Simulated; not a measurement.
# C₂H₄ClN: one molecule under many settings, part 2 of 2

Gaussian basis; the settings change from run to run. Earlier steps stand in the parts before.

### Step 7. rPW86-PBE/pcseg-2

This run has a point charge of 0.50 e beside it.

File in.yaml:

```yaml
crystal:
  periodic: [false, false, false]
  atoms:
    - {symbol: C, position_ang: [0.107685, 1.181057, -0.243841]}
    - {symbol: C, position_ang: [-0.223415, -0.106370, -0.265036]}
    - {symbol: N, position_ang: [0.398625, -1.142497, 0.396624]}
    - {symbol: Cl, position_ang: [-1.517578, -0.666456, -1.273448]}
    - {symbol: H, position_ang: [-0.392337, 1.894896, -0.878668]}
    - {symbol: H, position_ang: [0.904068, 1.525910, 0.404217]}
    - {symbol: H, position_ang: [-0.208881, -1.896794, 0.673939]}
    - {symbol: H, position_ang: [1.023934, -0.846745, 1.130413]}
basis:
  gaussian: {orbitals: pcseg-2, point_charges: [{charge: 0.50, position_ang: [3.821, 0.492, -0.097]}]}
hamiltonian: {xc: {name: rPW86-PBE}}
output: {forces: true}
```

The run is started by

```console
dft run in.yaml --threads 2 --pin off --events-out ev --progress --plain --max-ram 4352MiB
```

The log of the run:

```text
Functional definition: rPW86-PBE
  name "rPW86-PBE"
  cite "Murray, Lee & Langreth, J. Chem. Theory Comput. 5, 2754 (2009) doi:10.1021/ct900365q"
  cite "Perdew, Burke & Ernzerhof, Phys. Rev. Lett. 77, 3865 (1996) doi:10.1103/PhysRevLett.77.3865"
  parent pbe
  exchange = rpw86_x
  correlation = pbe_c
950 factors; their error is unknown
mean field evaluation 1: about -16152.7728 eV, gradient 9.3e1 eV
mean field evaluation 2: about -16077.2864 eV, gradient 1.7e2 eV
mean field evaluation 4: about -16169.3413 eV, gradient 3.3e1 eV
mean field evaluation 8: about -16171.9284 eV, gradient 1.6e-1 eV
mean field evaluation 16: about -16171.8735 eV, gradient 8.3e-3 eV
mean field -16171.87353490 eV, -594.3053907181 hartree, gradient 1.3e-5 eV, S^2 0.000000; 0 other end points of the search recorded, 0 dependent functions left out
the calculation of the forces begins
reference -16171.87363852 eV, -594.3053945259 hartree; 20, 20 occupied and 160, 160 virtual orbitals, 950 factors
Total energy: -16171.87363852 eV, -594.3053945259 hartree
Atom 0 at     0.107685     1.181057    -0.243841 Å, force     0.273168     0.519951    -0.104569 eV/Å
Atom 1 at    -0.223415    -0.106370    -0.265036 Å, force    -0.170859    -0.090727    -0.114154 eV/Å
Atom 2 at     0.398625    -1.142497     0.396624 Å, force     0.378935    -0.261591     0.045801 eV/Å
Atom 3 at    -1.517578    -0.666456    -1.273448 Å, force    -0.419916    -0.168794    -0.309229 eV/Å
Atom 4 at    -0.392337     1.894896    -0.878668 Å, force     0.000880     0.118052    -0.010344 eV/Å
Atom 5 at     0.904068     1.525910     0.404217 Å, force     0.029246     0.129685     0.165815 eV/Å
Atom 6 at    -0.208881    -1.896794     0.673939 Å, force    -0.092201    -0.254844     0.097761 eV/Å
Atom 7 at     1.023934    -0.846745     1.130413 Å, force     0.031506     0.006008     0.307036 eV/Å
Dipole moment:    -0.019527    -0.154553     0.368503 e Å
```

Wall time 6 s (2 threads of Arm Neoverse V1, shared host).

Largest force 0.597 eV/Å, dipole 1.92 D.

### Step 8. B2PLYP/def2-TZVPP

This run has charge +1, multiplicity 2.

in.yaml, as its differences from that of step 7:

```diff
@@ -12,4 +12,5 @@
 basis:
-  gaussian: {orbitals: pcseg-2, point_charges: [{charge: 0.50, position_ang: [3.821, 0.492, -0.097]}]}
-hamiltonian: {xc: {name: rPW86-PBE}}
-output: {forces: true}
+  gaussian: {orbitals: def2-TZVPP}
+total_charge: 1
+magnetization: {spin_polarized: true, initial_magnetization: 1}
+hamiltonian: {xc: {name: B2PLYP}}
```

Launched as before.

The log of the run:

```text
Functional definition: B2PLYP
  name "B2PLYP"
  cite "Grimme, J. Chem. Phys. 124, 034108 (2006) doi:10.1063/1.2148954"
  cite "Becke, Phys. Rev. A 38, 3098 (1988) doi:10.1103/PhysRevA.38.3098"
  cite "Lee, Yang & Parr, Phys. Rev. B 37, 785 (1988) doi:10.1103/PhysRevB.37.785"
  parameter a = 0.53
  parameter c = 0.27
  exchange = (1 - a)*b88_x + a*exact_x
  correlation = (1 - c)*lyp_c + c*(mp2_os + mp2_ss)
1138 factors; integrals over basis functions are off by at most 7.7e-4 eV
mean field evaluation 1: about -16122.3660 eV, gradient 4.5e1 eV
mean field evaluation 2: about -16122.5296 eV, gradient 4.5e1 eV
mean field evaluation 4: about -16131.3756 eV, gradient 6.5e0 eV
mean field evaluation 8: about -16131.7215 eV, gradient 8.8e-1 eV
mean field evaluation 16: about -16131.7427 eV, gradient 4.5e-3 eV
mean field -16131.74269941 eV, -592.8306097155 hartree, gradient 6.3e-6 eV, S^2 0.774299; 0 other end points of the search recorded, 0 dependent functions left out
8 core orbitals not correlated: weight in the atoms' cores, before any rotation towards them, 1.000 or more for the frozen orbitals, at most 0.000 for the correlated occupied ones
reference -16131.74284069 eV, -592.8306149073 hartree; 12, 11 occupied and 171, 172 virtual orbitals, 1138 factors
second order -22.68537645 eV of doubles, -0.00000000 eV of singles
Total energy: -16137.86789233 eV, -593.0557064035 hartree
```

Run time: 8.5 s. Hardware: 2 threads of Arm Neoverse V1, shared host; peak memory 0.47 GiB.

⟨S²⟩ 0.774.

### Step 9. wB97M-V/6-31++G**

This run has unrestricted orbitals, density fitting with cc-pVTZ-jkfit.

in.yaml, as its differences from that of step 8:

```diff
@@ -12,5 +12,4 @@
 basis:
-  gaussian: {orbitals: def2-TZVPP}
-total_charge: 1
-magnetization: {spin_polarized: true, initial_magnetization: 1}
-hamiltonian: {xc: {name: B2PLYP}}
+  gaussian: {orbitals: "6-31++G**", fitting: {mean_field: cc-pVTZ-jkfit}}
+magnetization: {spin_polarized: true, initial_magnetization: 0}
+hamiltonian: {xc: {name: wB97M-V}}
```

Launched as before.

The log of the run:

```text
Functional definition: wB97M-V
  name "wB97M-V"
  cite "Mardirossian & Head-Gordon, J. Chem. Phys. 144, 214110 (2016) doi:10.1063/1.4952647"
  cite "Becke, J. Chem. Phys. 107, 8554 (1997) doi:10.1063/1.475007"
  cite "Vydrov & Van Voorhis, J. Chem. Phys. 133, 244103 (2010) doi:10.1063/1.3521275"
  # Of w^i u^j: cxij and so on, Table III.
  parameter omega = 0.3/bohr
  parameter cx = 0.15
  parameter cx01 = 1.007
  parameter cx10 = 0.259
  parameter css00 = 0.443
  parameter css04 = -1.437
  parameter css10 = -4.535
  parameter css20 = -3.390
  parameter css43 = 4.278
  parameter cos00 = 1.000
  parameter cos10 = 1.358
  parameter cos20 = 2.924
  parameter cos21 = -8.812
  parameter cos60 = -1.390
  parameter cos61 = 9.142
  parameter b = 6.0
  parameter c = 0.01
  gx(w, u) = 1 - cx + cx01*u + cx10*w
  gss(w, u) = css00 + css04*u^4 + css10*w + css20*w^2 + css43*w^4*u^3
  gos(w, u) = cos00 + cos10*w + (cos20 + cos21*u)*w^2 + (cos60 + cos61*u)*w^6
  exchange = spin_sum(e_x_unif_sr(omega)*gx(b97_w, b97_u_x)) + cx*exact_x_sr(omega) + exact_x_lr(omega)
  correlation = spin_sum(e_c_pw_mod_same_spin*gss(b97_w, b97_u_same))
      + integral(e_c_pw_mod_opposite_spin*gos(b97_w_opposite, b97_u_opposite)) + vv10(b, c)
478 factors; integrals over basis functions are off by at most 2.4e-1 eV
478 factors; integrals over basis functions are off by at most 4.8e-4 eV
mean field evaluation 1: about -16143.3560 eV, gradient 3.6e1 eV
mean field evaluation 2: about -16145.4564 eV, gradient 2.9e1 eV
mean field evaluation 4: about -16148.8740 eV, gradient 1.0e0 eV
mean field evaluation 8: about -16148.8823 eV, gradient 4.3e-2 eV
mean field evaluation 16: about -16148.8823 eV, gradient 3.5e-5 eV
mean field -16148.88230077 eV, -593.4604784479 hartree, gradient 3.5e-5 eV, S^2 0.000000; 0 other end points of the search recorded, 0 dependent functions left out
reference -16148.88238119 eV, -593.4604814030 hartree; 20, 20 occupied and 84, 84 virtual orbitals, 478 factors
Total energy: -16148.88238119 eV, -593.4604814030 hartree
```

It took 10 s on 2 threads of Arm Neoverse V1, shared host; peak memory 0.39 GiB.

⟨S²⟩ 0.000.

### Step 10. HF/cc-pVDZ

Options: the search for lower states set to off.

in.yaml, as its differences from that of step 9:

```diff
@@ -12,4 +12,4 @@
 basis:
-  gaussian: {orbitals: "6-31++G**", fitting: {mean_field: cc-pVTZ-jkfit}}
-magnetization: {spin_polarized: true, initial_magnetization: 0}
-hamiltonian: {xc: {name: wB97M-V}}
+  gaussian: {orbitals: cc-pVDZ}
+hamiltonian: {xc: {name: HF}}
+scf: {lower_state_search: off}
```

Launched as before.

The log of the run:

```text
Functional definition: HF
  name "HF"
  cite "Fock, Z. Phys. 61, 126 (1930) doi:10.1007/BF01340294"
  parent pbe
  exchange = exact_x
  correlation = 0
these checks for a lower state are left out or cut short: stability, starts, cluster_reference, orbital_swaps, neighbouring_geometries, increment
766 factors; integrals over basis functions are off by at most 1.1e-3 eV
mean field evaluation 1: about -16106.5267 eV, gradient 3.0e1 eV
mean field evaluation 2: about -16106.6878 eV, gradient 3.0e1 eV
mean field evaluation 4: about -16109.1029 eV, gradient 3.1e0 eV
mean field evaluation 8: about -16109.1480 eV, gradient 8.0e-4 eV
mean field -16109.14801004 eV, -592.0002701964 hartree, gradient 9.5e-6 eV, S^2 0.000000; 0 other end points of the search recorded, 0 dependent functions left out
reference -16109.14801004 eV, -592.0002701964 hartree; 20, 20 occupied and 60, 60 virtual orbitals, 766 factors
Total energy: -16109.14801004 eV, -592.0002701964 hartree
Checks for a lower state left out: stability, starts, cluster_reference, orbital_swaps, neighbouring_geometries, increment
```

Run time: 0.35 s. Hardware: 2 threads of Arm Neoverse V1, shared host.

### Step 11. The runs in one table

| level | charge | multiplicity | geometry | functions | energy (eV) | time |
| --- | --- | --- | --- | --- | --- | --- |
| HF/ANO-RCC-VTZP | 0 | 1 | shaken | 180 | -16147.771 | 72 s |
| B3LYP/cc-pVDZ | 0 | 3 | shaken | 80 | -16146.108 | 4.2 s |
| SPW92/x2c-TZVPPall | 0 | 1 | relaxed | 191 | -16120.532 | 2.7 s |
| rPW86-PBE/cc-pVTZ-DK | 0 | 1 | relaxed | 180 | -16212.133 | 6.5 s |
| r2SCAN50/def2-TZVPP | 0 | 1 | shaken | 191 | -16148.056 | 3.9 s |
| rPW86-PBE/pcseg-2 | 0 | 1 | relaxed, point charge | 180 | -16171.874 | 6 s |
| B2PLYP/def2-TZVPP | 1 | 2 | relaxed | 191 | -16137.868 | 8.5 s |
| wB97M-V/6-31++G** | 0 | 1 | relaxed | 104 | -16148.882 | 10 s |
| HF/cc-pVDZ | 0 | 1 | relaxed | 80 | -16109.148 | 0.35 s |

### Step 12. What came out

The summary covers parts 1 to 2.

| quantity | value |
| --- | --- |
| runs | 9 |
| quickest | HF/cc-pVDZ, 0.35 s |
| slowest | HF/ANO-RCC-VTZP, 72 s |
| spread of total energies, same state and geometry | 103.0 eV |
| dipole, same state and geometry | 2.13 to 2.14 D |

What this shows: Run time spans a factor of 206, from HF/cc-pVDZ to HF/ANO-RCC-VTZP. The jobs differ in tasks and options as well as level. The totals spread over 103 eV; they can't be compared across methods or bases. Some of these runs are scalar-relativistic and others not, which shifts the totals of all-electron atoms past neon by eV; core potentials, where a basis has them, take the core out of the total altogether. At the PBE0-D4/def2-TZVP geometry and in the same state, runs without warnings or point charges leave forces up to 0.81 eV/Å (rPW86-PBE/cc-pVTZ-DK), against 10.1 eV/Å where the atoms were moved.
